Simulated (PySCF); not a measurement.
# diaminoborane (BN₂H₅): electronic excitations at several levels of theory

Aim: compute the electronic excitations of diaminoborane (BN₂H₅) (`NBN`) at several levels, and see how far they spread and what each costs.

Programs: PySCF 2.14.0, with density-fitted response routines of our own. Each step states its level of theory. These are calculated values for one molecule in the gas phase, unless marked as measured. Atoms count from 0, in the outputs and in this text.

**What was measured.**

From NIST CCCBDB Release 22 (SRD 101), experimental dipoles, for the gas: dipole moment 1.245 D.

How close the calculation comes is told below.

## 1. Starting geometry

8 atoms, charge 0, multiplicity 1; geometry from: GFN2-xTB. The atoms were then displaced at random by about 0.03 Å, so the start is not that level's minimum.

Bonds of the start (Å): N0–B1 1.50, B1–N2 1.44, N0–H3 0.94, N0–H4 0.95, B1–H5 1.20, N2–H6 0.99, N2–H7 0.92.

## 2. Geometry optimisation at PBE0-D3(BJ)/def2-SVP

Job settings and geometry (Å):

```
{"job": {"xc": "PBE0", "basis": "def2-SVP", "d3": "d3bj", "grid": 1, "shake": 0.03, "kind": "geom"}, "charge": 0, "multiplicity": 1}
N      1.268200    -0.312170     0.068030
B     -0.005020     0.468340     0.197920
N     -1.270200    -0.105540    -0.189220
H      1.347620    -1.163790    -0.320190
H      2.100980     0.112960     0.258880
H      0.022780     1.585640     0.628760
H     -1.261490    -1.035720    -0.531870
H     -2.046520     0.383450    -0.089660
```

Run with:

```
> OMP_NUM_THREADS=1 python probes_run.py task.json out
```

This one command runs all jobs of the session in turn.

The program printed:

```text
step   0  E = -137.15645093  max force = 0.126246
step   1  E = -137.17933856  max force = 0.006868
step   2  E = -137.17980371  max force = 0.003068
step   3  E = -137.17995869  max force = 0.002038
step   4  E = -137.17993342  max force = 0.003044
step   5  E = -137.17999062  max force = 0.001091
step   6  E = -137.18000273  max force = 0.000759
step   7  E = -137.18001332  max force = 0.000594
step   8  E = -137.18001988  max force = 0.000389
optimisation converged
```

Wall time 9 s (1 thread of Arm Neoverse V1, shared host); peak memory 0.28 GiB.

The steps of the relaxation:

| step | energy from step 0 (eV) | largest force component (eV/Å) |
| --- | --- | --- |
| 0 | 0.0000 | 6.4918 |
| 1 | -0.6228 | 0.3532 |
| 2 | -0.6355 | 0.1578 |
| 3 | -0.6397 | 0.1048 |
| 4 | -0.6390 | 0.1565 |
| 5 | -0.6405 | 0.0561 |
| 6 | -0.6409 | 0.0390 |
| 7 | -0.6412 | 0.0305 |
| 8 | -0.6413 | 0.0200 |

Distances of close pairs at the start and the end, largest changes first:

| bond | before (Å) | after (Å) | change (Å) |
| --- | --- | --- | --- |
| N0–B1 | 1.499 | 1.412 | -0.088 |
| N2–H7 | 0.923 | 1.008 | +0.085 |
| N0–H3 | 0.939 | 1.011 | +0.071 |
| N0–H4 | 0.954 | 1.008 | +0.054 |
| B1–N2 | 1.442 | 1.412 | -0.031 |
| N2–H6 | 0.991 | 1.011 | +0.019 |
| B1–H5 | 1.198 | 1.214 | +0.016 |

The next job starts from the end point, and lists it.

| at the end point | value |
| --- | --- |
| point group (found at 0.08 Å tolerance) | C2v |
| rotational constants (GHz, main isotopes) | 53.101, 9.037, 7.723 |
| dipole moment (D) | 1.56 |

## 3. TDDFT and polarisability: HF/def2-SVPD

Job settings and geometry (Å):

```
{"job": {"kind": "uv", "xc": "HF", "basis": "def2-SVPD", "ip": true}, "charge": 0, "multiplicity": 1}
N      1.249738    -0.263328     0.031466
B      0.032101     0.435492     0.177733
N     -1.221468    -0.110755    -0.172574
H      1.331796    -1.204435    -0.328106
H      2.133299     0.148750     0.289309
H      0.064820     1.562523     0.626423
H     -1.354089    -1.039966    -0.547645
H     -2.079846     0.404887    -0.053956
```

Level: TDDFT HF/def2-SVPD, vertical, gas phase, core orbitals frozen in the response.

The program printed:

```text
final grid: 60056 points
cycle   1  E = -136.4548791152  dE =  2.659e-01  |g| = 3.300e-01  |ddm| = 3.118e+00
cycle   2  E = -136.4876747119  dE = -3.280e-02  |g| = 9.807e-02  |ddm| = 4.697e-01
cycle   3  E = -136.4904236714  dE = -2.749e-03  |g| = 4.148e-02  |ddm| = 1.631e-01
cycle   4  E = -136.4908940073  dE = -4.703e-04  |g| = 5.428e-03  |ddm| = 5.853e-02
cycle   5  E = -136.4909055135  dE = -1.151e-05  |g| = 1.353e-03  |ddm| = 1.331e-02
cycle   6  E = -136.4909063794  dE = -8.659e-07  |g| = 2.671e-04  |ddm| = 4.350e-03
cycle   7  E = -136.4909064323  dE = -5.292e-08  |g| = 5.320e-05  |ddm| = 1.159e-03
cycle   8  E = -136.4909064341  dE = -1.731e-09  |g| = 8.115e-06  |ddm| = 2.041e-04
cycle   9  E = -136.4909064341  dE = -4.343e-11  |g| = 1.827e-06  |ddm| = 2.694e-05
converged SCF energy = -136.4909064341

Static polarisability (au): isotropic 31.169, principal 25.283 32.036 36.188

Singlet excitations
state   eV       nm        f      main configurations
  1   7.3060    169.7   0.00000   H->L 0.75, H->L+2 0.10
  2   8.0599    153.8   0.08250   H->L+1 0.68, H-1->L 0.20
  3   8.6348    143.6   0.00001   H->L+2 0.67, H->L+3 0.10
  4   9.1347    135.7   0.22048   H->L+4 0.88
  5   9.4343    131.4   0.00028   H->L+5 0.46, H-1->L+2 0.26, H->L+7 0.11
  6   9.7776    126.8   0.00000   H->L+3 0.61, H-1->L+1 0.13, H->L 0.10
  7  10.2943    120.4   0.04399   H-2->L+4 0.81, H-2->L+8 0.12
  8  10.4438    118.7   0.06153   H-2->L 0.81
  9  10.4720    118.4   0.04325   H-1->L 0.69, H->L+1 0.19
 10  10.6062    116.9   0.00000   H->L+6 0.75, H->L+9 0.11

Triplet excitations (Tamm-Dancoff, eV): 6.8993 7.5131 7.5713 8.4221
Vertical ionisation energy (delta-SCF) = 8.4670 eV
```

Run time: 1.5 s. Hardware: 1 thread of Arm Neoverse V1, shared host; peak memory 0.31 GiB.

The orbitals next to the gap, with their largest atomic shares:

| orbital | eV | atoms |
| --- | --- | --- |
| HOMO−3 | -16.08 | N0 30 %, N2 30 %, B1 18 % |
| HOMO−2 | -13.02 | B1 38 %, H5 36 %, N2 10 % |
| HOMO−1 | -12.55 | N0 34 %, N2 34 %, B1 18 % |
| HOMO | -10.37 | N2 39 %, N0 39 %, B1 9 % |
| LUMO | 2.19 | B1 73 %, H4 6 %, H7 6 % |
| LUMO+1 | 3.57 | H7 17 %, H4 17 %, N0 13 % |
| LUMO+2 | 3.93 | H6 25 %, H3 25 %, B1 14 % |

With each of the 10 states as a Gaussian band of 0.4 eV half-width at 1/e, the curve within the window shown has maxima at 154 nm (ε 3,300), 136 nm (ε 8,900), 119 nm (ε 5,800) L/(mol cm). Beyond the last state computed it falls off for lack of states. The curve at chosen wavelengths:

(nm, ε (L/mol/cm)): (114, 1365), (117, 4432), (120, 5736), (123, 3433), (125, 1808), (128, 1477), (131, 4156), (134, 7914), (137, 8714), (140, 5932), (142, 3725), (145, 1871), (148, 1947), (151, 2851), (154, 3346), (157, 2920), (159, 2285), (162, 1282), (165, 573), (168, 209), (171, 64), (174, 17), (176, 6), (179, 1), (182, 0), (185, 0)

Further results of this job:

| property | computed | measured |
| --- | --- | --- |
| dipole moment (D) | 1.27 | 1.25 |
| polarisability (Å³) | 4.62 | – |
| HOMO–LUMO gap (eV) | 12.56 | – |
| −ε(HOMO) (eV) | 10.37 | – |

Measured: gas; NIST CCCBDB Release 22 (SRD 101), experimental dipoles.

## 4. Ultraviolet spectrum: LDA/def2-SVPD

Settings changed since step 3:

```diff
@@ -1,2 +1,2 @@
-{"job": {"kind": "uv", "xc": "HF", "basis": "def2-SVPD", "ip": true}, "charge": 0, "multiplicity": 1}
+{"job": {"kind": "uv", "xc": "LDA", "basis": "def2-SVPD", "ip": true}, "charge": 0, "multiplicity": 1}
 N      1.249738    -0.263328     0.031466
```

Method: TDDFT LDA/def2-SVPD, vertical, gas phase, core orbitals frozen in the response.

The program printed:

```text
coarse grid: 6312 points
cycle   1  E = -136.0394493822  dE =  1.214e-01  |g| = 6.027e-01  |ddm| = 4.188e+00
cycle   2  E = -135.8474141775  dE =  1.920e-01  |g| = 1.095e+00  |ddm| = 1.906e+00
cycle   3  E = -136.1275805375  dE = -2.802e-01  |g| = 7.500e-02  |ddm| = 1.053e+00
cycle   4  E = -136.1289448490  dE = -1.364e-03  |g| = 2.913e-02  |ddm| = 1.913e-01
cycle   5  E = -136.1291763308  dE = -2.315e-04  |g| = 3.980e-03  |ddm| = 5.487e-02
cycle   6  E = -136.1291814052  dE = -5.074e-06  |g| = 8.501e-04  |ddm| = 9.983e-03
final grid: 60056 points
cycle   7  E = -136.1557266692  dE = -2.141e-05  |g| = 4.959e-03  |ddm| = 4.913e-02
cycle   8  E = -136.1557135624  dE =  1.311e-05  |g| = 9.230e-03  |ddm| = 1.132e-02
cycle   9  E = -136.1557318267  dE = -1.826e-05  |g| = 2.454e-04  |ddm| = 7.101e-03
cycle  10  E = -136.1557318345  dE = -7.814e-09  |g| = 1.748e-04  |ddm| = 3.813e-04
cycle  11  E = -136.1557318409  dE = -6.388e-09  |g| = 4.357e-05  |ddm| = 1.698e-04
cycle  12  E = -136.1557318414  dE = -4.675e-10  |g| = 6.400e-06  |ddm| = 4.644e-05
converged SCF energy = -136.1557318414

Static polarisability (au): isotropic 36.494, principal 29.093 36.688 43.700

Singlet excitations
state   eV       nm        f      main configurations
  1   5.6602    219.0   0.00000   H->L 1.00
  2   6.5290    189.9   0.03121   H->L+2 0.99
  3   6.8820    180.2   0.00001   H->L+3 1.00
  4   7.2061    172.1   0.17375   H->L+1 0.93
  5   7.4965    165.4   0.07123   H-1->L 0.99
  6   7.7300    160.4   0.00317   H-2->L 0.98
  7   8.1351    152.4   0.00043   H->L+4 1.00
  8   8.1612    151.9   0.00000   H->L+5 0.91, H-1->L+2 0.09
  9   8.3396    148.7   0.00002   H-1->L+2 0.90, H->L+5 0.09
 10   8.4690    146.4   0.00000   H->L+6 0.99

Triplet excitations (Tamm-Dancoff, eV): 5.5253 6.0312 6.3519 6.8139
Vertical ionisation energy (delta-SCF) = 9.3814 eV
```

Run time: 5.9 s. Hardware: 1 thread of Arm Neoverse V1, shared host; peak memory 0.31 GiB.

In short: HOMO -5.75 eV, LUMO -0.12 eV; lowest singlet 5.66 eV.

## 5. Ultraviolet spectrum: PBE/def2-SVPD

Settings changed since step 4:

```diff
@@ -1,2 +1,2 @@
-{"job": {"kind": "uv", "xc": "LDA", "basis": "def2-SVPD", "ip": true}, "charge": 0, "multiplicity": 1}
+{"job": {"kind": "uv", "xc": "PBE", "basis": "def2-SVPD", "ip": true}, "charge": 0, "multiplicity": 1}
 N      1.249738    -0.263328     0.031466
```

Level: TDDFT PBE/def2-SVPD, vertical, gas phase, core orbitals frozen in the response.

The program printed:

```text
coarse grid: 6312 points
cycle   1  E = -137.0783212840  dE =  1.293e-01  |g| = 5.953e-01  |ddm| = 4.204e+00
cycle   2  E = -136.8978180151  dE =  1.805e-01  |g| = 1.060e+00  |ddm| = 1.870e+00
cycle   3  E = -137.1641261287  dE = -2.663e-01  |g| = 7.026e-02  |ddm| = 1.015e+00
cycle   4  E = -137.1653435446  dE = -1.217e-03  |g| = 2.721e-02  |ddm| = 1.838e-01
cycle   5  E = -137.1655479600  dE = -2.044e-04  |g| = 3.871e-03  |ddm| = 5.454e-02
cycle   6  E = -137.1655528426  dE = -4.883e-06  |g| = 7.799e-04  |ddm| = 9.196e-03
final grid: 60056 points
cycle   7  E = -137.1785362247  dE = -6.044e-06  |g| = 1.234e-02  |ddm| = 6.642e-02
cycle   8  E = -137.1784607253  dE =  7.550e-05  |g| = 2.229e-02  |ddm| = 2.707e-02
cycle   9  E = -137.1785694235  dE = -1.087e-04  |g| = 9.210e-04  |ddm| = 1.723e-02
cycle  10  E = -137.1785696690  dE = -2.455e-07  |g| = 1.472e-04  |ddm| = 2.025e-03
cycle  11  E = -137.1785696721  dE = -3.076e-09  |g| = 9.656e-05  |ddm| = 2.038e-04
cycle  12  E = -137.1785696742  dE = -2.133e-09  |g| = 1.151e-05  |ddm| = 8.627e-05
cycle  13  E = -137.1785696743  dE = -3.229e-11  |g| = 1.201e-06  |ddm| = 1.702e-05
converged SCF energy = -137.1785696743

Static polarisability (au): isotropic 36.004, principal 28.578 36.244 43.190

Singlet excitations
state   eV       nm        f      main configurations
  1   5.5103    225.0   0.00000   H->L 1.00
  2   6.3833    194.2   0.02763   H->L+1 0.99
  3   6.7446    183.8   0.00001   H->L+3 1.00
  4   7.2334    171.4   0.16995   H->L+2 0.93
  5   7.3333    169.1   0.06477   H-1->L 0.99
  6   7.7496    160.0   0.00313   H-2->L 0.98
  7   7.9820    155.3   0.00000   H->L+4 0.93
  8   7.9906    155.2   0.00043   H->L+5 1.00
  9   8.1685    151.8   0.00001   H-1->L+1 0.93
 10   8.3800    148.0   0.00000   H->L+6 1.00

Triplet excitations (Tamm-Dancoff, eV): 5.3397 6.0029 6.1672 6.6417
Vertical ionisation energy (delta-SCF) = 9.1243 eV
```

It took 8.7 s on 1 thread of Arm Neoverse V1, shared host; peak memory 0.38 GiB.

This run: HOMO -5.58 eV, LUMO -0.11 eV; lowest singlet 5.51 eV.

## 6. Excited states and response: B3LYP/def2-SVPD

Settings changed since step 5:

```diff
@@ -1,2 +1,2 @@
-{"job": {"kind": "uv", "xc": "PBE", "basis": "def2-SVPD", "ip": true}, "charge": 0, "multiplicity": 1}
+{"job": {"kind": "uv", "xc": "B3LYP", "basis": "def2-SVPD", "ip": true}, "charge": 0, "multiplicity": 1}
 N      1.249738    -0.263328     0.031466
```

With the program's defaults for keys left out, this is: TDDFT B3LYP/def2-SVPD, vertical, gas phase, core orbitals frozen in the response.

The program printed:

```text
coarse grid: 6312 points
cycle   1  E = -137.2920940761  dE =  1.458e-01  |g| = 5.188e-01  |ddm| = 4.156e+00
cycle   2  E = -137.2342204693  dE =  5.787e-02  |g| = 7.310e-01  |ddm| = 1.278e+00
cycle   3  E = -137.3556026635  dE = -1.214e-01  |g| = 4.240e-02  |ddm| = 6.325e-01
cycle   4  E = -137.3560249121  dE = -4.222e-04  |g| = 1.580e-02  |ddm| = 1.006e-01
cycle   5  E = -137.3560930509  dE = -6.814e-05  |g| = 1.740e-03  |ddm| = 3.099e-02
cycle   6  E = -137.3560939817  dE = -9.308e-07  |g| = 3.672e-04  |ddm| = 3.960e-03
final grid: 60056 points
cycle   7  E = -137.3702252152  dE = -1.483e-05  |g| = 5.845e-03  |ddm| = 6.284e-02
cycle   8  E = -137.3702167609  dE =  8.454e-06  |g| = 8.639e-03  |ddm| = 1.108e-02
cycle   9  E = -137.3702326133  dE = -1.585e-05  |g| = 7.831e-05  |ddm| = 6.421e-03
cycle  10  E = -137.3702326136  dE = -2.958e-10  |g| = 8.324e-05  |ddm| = 2.891e-04
cycle  11  E = -137.3702326151  dE = -1.450e-09  |g| = 2.066e-05  |ddm| = 8.768e-05
cycle  12  E = -137.3702326152  dE = -9.823e-11  |g| = 4.022e-06  |ddm| = 2.656e-05
converged SCF energy = -137.3702326152

Static polarisability (au): isotropic 34.721, principal 27.713 35.121 41.329

Singlet excitations
state   eV       nm        f      main configurations
  1   5.9206    209.4   0.00000   H->L 0.99
  2   6.8107    182.0   0.04810   H->L+1 0.97
  3   7.1754    172.8   0.00001   H->L+3 0.97
  4   7.5982    163.2   0.18236   H->L+2 0.95
  5   7.8803    157.3   0.04678   H-1->L 0.96
  6   8.3532    148.4   0.00000   H->L+5 0.88, H-1->L+3 0.10
  7   8.4016    147.6   0.00000   H->L+4 0.86, H-1->L+1 0.12
  8   8.4457    146.8   0.00008   H-2->L 0.97
  9   8.7663    141.4   0.00001   H-1->L+1 0.77, H->L+6 0.14, H->L+4 0.09
 10   8.8457    140.2   0.00000   H->L+6 0.85, H-1->L+1 0.10

Triplet excitations (Tamm-Dancoff, eV): 5.7300 6.3560 6.5281 7.0718
Vertical ionisation energy (delta-SCF) = 9.3041 eV
```

Wall time 6.9 s (1 thread of Arm Neoverse V1, shared host); peak memory 0.42 GiB.

Key values: HOMO -6.73 eV, LUMO 0.23 eV; lowest singlet 5.92 eV.

## 7. Ultraviolet spectrum: PBE0/def2-SVPD

Settings changed since step 6:

```diff
@@ -1,2 +1,2 @@
-{"job": {"kind": "uv", "xc": "B3LYP", "basis": "def2-SVPD", "ip": true}, "charge": 0, "multiplicity": 1}
+{"job": {"kind": "uv", "xc": "PBE0", "basis": "def2-SVPD", "ip": true}, "charge": 0, "multiplicity": 1}
 N      1.249738    -0.263328     0.031466
```

Method: TDDFT PBE0/def2-SVPD, vertical, gas phase, core orbitals frozen in the response.

The program printed:

```text
coarse grid: 6312 points
cycle   1  E = -137.1331943137  dE =  1.424e-01  |g| = 4.625e-01  |ddm| = 3.698e+00
cycle   2  E = -137.1081028670  dE =  2.509e-02  |g| = 5.824e-01  |ddm| = 9.970e-01
cycle   3  E = -137.1846313275  dE = -7.653e-02  |g| = 3.820e-02  |ddm| = 4.885e-01
cycle   4  E = -137.1849657980  dE = -3.345e-04  |g| = 1.389e-02  |ddm| = 7.744e-02
cycle   5  E = -137.1850170573  dE = -5.126e-05  |g| = 1.319e-03  |ddm| = 2.423e-02
cycle   6  E = -137.1850175929  dE = -5.356e-07  |g| = 2.980e-04  |ddm| = 2.745e-03
final grid: 60056 points
cycle   7  E = -137.1943657005  dE = -1.080e-05  |g| = 7.399e-03  |ddm| = 4.141e-02
cycle   8  E = -137.1943568434  dE =  8.857e-06  |g| = 9.905e-03  |ddm| = 1.326e-02
cycle   9  E = -137.1943778818  dE = -2.104e-05  |g| = 2.834e-04  |ddm| = 7.306e-03
cycle  10  E = -137.1943779046  dE = -2.280e-08  |g| = 9.248e-05  |ddm| = 7.263e-04
cycle  11  E = -137.1943779068  dE = -2.182e-09  |g| = 1.747e-05  |ddm| = 1.452e-04
cycle  12  E = -137.1943779068  dE = -3.956e-11  |g| = 1.223e-05  |ddm| = 3.060e-05
converged SCF energy = -137.1943779068

Static polarisability (au): isotropic 34.277, principal 27.349 34.605 40.876

Singlet excitations
state   eV       nm        f      main configurations
  1   6.1893    200.3   0.00000   H->L 0.98
  2   7.0966    174.7   0.05403   H->L+1 0.95
  3   7.4568    166.3   0.00002   H->L+3 0.97
  4   7.7366    160.3   0.19388   H->L+2 0.96
  5   8.2342    150.6   0.04514   H-1->L 0.94
  6   8.6422    143.5   0.00005   H->L+5 0.84, H-1->L+3 0.13
  7   8.6793    142.9   0.00000   H->L+4 0.86, H-1->L+1 0.12
  8   8.7005    142.5   0.00017   H-2->L 0.96
  9   9.0792    136.6   0.00000   H->L+6 0.77, H-1->L+1 0.21
 10   9.1936    134.9   0.00001   H-1->L+1 0.66, H->L+6 0.21, H->L+4 0.11

Triplet excitations (Tamm-Dancoff, eV): 5.9676 6.4106 6.7650 7.3237
Vertical ionisation energy (delta-SCF) = 9.2705 eV
```

Run time: 6.8 s. Hardware: 1 thread of Arm Neoverse V1, shared host; peak memory 0.42 GiB.

In short: HOMO -6.96 eV, LUMO 0.55 eV; lowest singlet 6.19 eV.

## 8. Ultraviolet spectrum: BHandHLYP/def2-SVPD

Settings changed since step 7:

```diff
@@ -1,2 +1,2 @@
-{"job": {"kind": "uv", "xc": "PBE0", "basis": "def2-SVPD", "ip": true}, "charge": 0, "multiplicity": 1}
+{"job": {"kind": "uv", "xc": "BHandHLYP", "basis": "def2-SVPD", "ip": true}, "charge": 0, "multiplicity": 1}
 N      1.249738    -0.263328     0.031466
```

Level: TDDFT BHandHLYP/def2-SVPD, vertical, gas phase, core orbitals frozen in the response.

The program printed:

```text
coarse grid: 6312 points
cycle   1  E = -137.2323516447  dE =  1.785e-01  |g| = 3.979e-01  |ddm| = 3.670e+00
cycle   2  E = -137.2436949375  dE = -1.134e-02  |g| = 3.576e-01  |ddm| = 6.975e-01
cycle   3  E = -137.2715247069  dE = -2.783e-02  |g| = 3.190e-02  |ddm| = 3.047e-01
cycle   4  E = -137.2717544150  dE = -2.297e-04  |g| = 1.156e-02  |ddm| = 5.173e-02
cycle   5  E = -137.2717898423  dE = -3.543e-05  |g| = 1.048e-03  |ddm| = 1.826e-02
cycle   6  E = -137.2717902464  dE = -4.040e-07  |g| = 1.834e-04  |ddm| = 3.258e-03
final grid: 60056 points
cycle   7  E = -137.2811839347  dE = -7.602e-06  |g| = 2.938e-03  |ddm| = 3.568e-02
cycle   8  E = -137.2811840003  dE = -6.559e-08  |g| = 3.040e-03  |ddm| = 5.868e-03
cycle   9  E = -137.2811859083  dE = -1.908e-06  |g| = 8.956e-05  |ddm| = 2.236e-03
cycle  10  E = -137.2811859132  dE = -4.901e-09  |g| = 3.001e-05  |ddm| = 3.179e-04
cycle  11  E = -137.2811859135  dE = -2.942e-10  |g| = 8.399e-06  |ddm| = 4.838e-05
converged SCF energy = -137.2811859135

Static polarisability (au): isotropic 32.998, principal 26.449 33.571 38.973

Singlet excitations
state   eV       nm        f      main configurations
  1   6.5375    189.7   0.00000   H->L 0.93
  2   7.3836    167.9   0.06649   H->L+1 0.84, H-1->L 0.13
  3   7.8248    158.5   0.00001   H->L+2 0.89
  4   8.1820    151.5   0.20026   H->L+3 0.97
  5   8.8055    140.8   0.00877   H->L+5 0.49, H-1->L+2 0.21, H-1->L 0.19
  6   8.9536    138.5   0.02443   H-1->L 0.65, H->L+5 0.19, H->L+1 0.09
  7   8.9996    137.8   0.00000   H->L+4 0.74, H-1->L+1 0.17
  8   9.3749    132.3   0.00640   H-2->L 0.93
  9   9.5599    129.7   0.00000   H->L+6 0.90
 10   9.6775    128.1   0.03434   H-2->L+3 0.93

Triplet excitations (Tamm-Dancoff, eV): 6.2839 6.8465 7.0107 7.6891
Vertical ionisation energy (delta-SCF) = 9.2916 eV
```

Run time: 6.8 s. Hardware: 1 thread of Arm Neoverse V1, shared host; peak memory 0.42 GiB.

This run: HOMO -8.27 eV, LUMO 0.94 eV; lowest singlet 6.54 eV.

## 9. Excited states and response: CAM-B3LYP/def2-SVPD

Settings changed since step 8:

```diff
@@ -1,2 +1,2 @@
-{"job": {"kind": "uv", "xc": "BHandHLYP", "basis": "def2-SVPD", "ip": true}, "charge": 0, "multiplicity": 1}
+{"job": {"kind": "uv", "xc": "CAM-B3LYP", "basis": "def2-SVPD", "ip": true}, "charge": 0, "multiplicity": 1}
 N      1.249738    -0.263328     0.031466
```

Level: TDDFT CAM-B3LYP/def2-SVPD, vertical, gas phase, core orbitals frozen in the response.

The program printed:

```text
coarse grid: 6312 points
cycle   1  E = -137.2323844750  dE =  1.809e-01  |g| = 4.393e-01  |ddm| = 3.999e+00
cycle   2  E = -137.2359424154  dE = -3.558e-03  |g| = 4.519e-01  |ddm| = 7.928e-01
cycle   3  E = -137.2790133665  dE = -4.307e-02  |g| = 2.901e-02  |ddm| = 3.646e-01
cycle   4  E = -137.2792222542  dE = -2.089e-04  |g| = 1.248e-02  |ddm| = 5.483e-02
cycle   5  E = -137.2792632312  dE = -4.098e-05  |g| = 1.425e-03  |ddm| = 2.331e-02
cycle   6  E = -137.2792639999  dE = -7.688e-07  |g| = 2.507e-04  |ddm| = 4.116e-03
final grid: 60056 points
cycle   7  E = -137.2943024597  dE = -1.262e-05  |g| = 4.181e-03  |ddm| = 2.964e-02
cycle   8  E = -137.2943017904  dE =  6.693e-07  |g| = 4.717e-03  |ddm| = 7.735e-03
cycle   9  E = -137.2943062979  dE = -4.507e-06  |g| = 9.781e-05  |ddm| = 3.462e-03
cycle  10  E = -137.2943063039  dE = -6.013e-09  |g| = 2.542e-05  |ddm| = 3.900e-04
cycle  11  E = -137.2943063042  dE = -2.346e-10  |g| = 8.496e-06  |ddm| = 5.853e-05
converged SCF energy = -137.2943063042

Static polarisability (au): isotropic 34.145, principal 27.377 34.542 40.517

Singlet excitations
state   eV       nm        f      main configurations
  1   6.2636    197.9   0.00000   H->L 0.93
  2   7.1433    173.6   0.06744   H->L+1 0.84, H-1->L 0.13
  3   7.5639    163.9   0.00002   H->L+2 0.90
  4   7.8341    158.3   0.19794   H->L+3 0.97
  5   8.5864    144.4   0.01920   H-1->L 0.43, H->L+5 0.29, H-1->L+2 0.16
  6   8.6743    142.9   0.01478   H->L+5 0.42, H-1->L 0.40
  7   8.7241    142.1   0.00000   H->L+4 0.76, H-1->L+1 0.16
  8   8.9703    138.2   0.00570   H-2->L 0.93
  9   9.2373    134.2   0.00000   H->L+6 0.88
 10   9.3655    132.4   0.03234   H-2->L+3 0.95

Triplet excitations (Tamm-Dancoff, eV): 6.0323 6.5648 6.7935 7.4411
Vertical ionisation energy (delta-SCF) = 9.4606 eV
```

Run time: 8 s. Hardware: 1 thread of Arm Neoverse V1, shared host; peak memory 0.44 GiB.

In short: HOMO -8.40 eV, LUMO 1.08 eV; lowest singlet 6.26 eV.

(Part 1 of 2 ends here.)
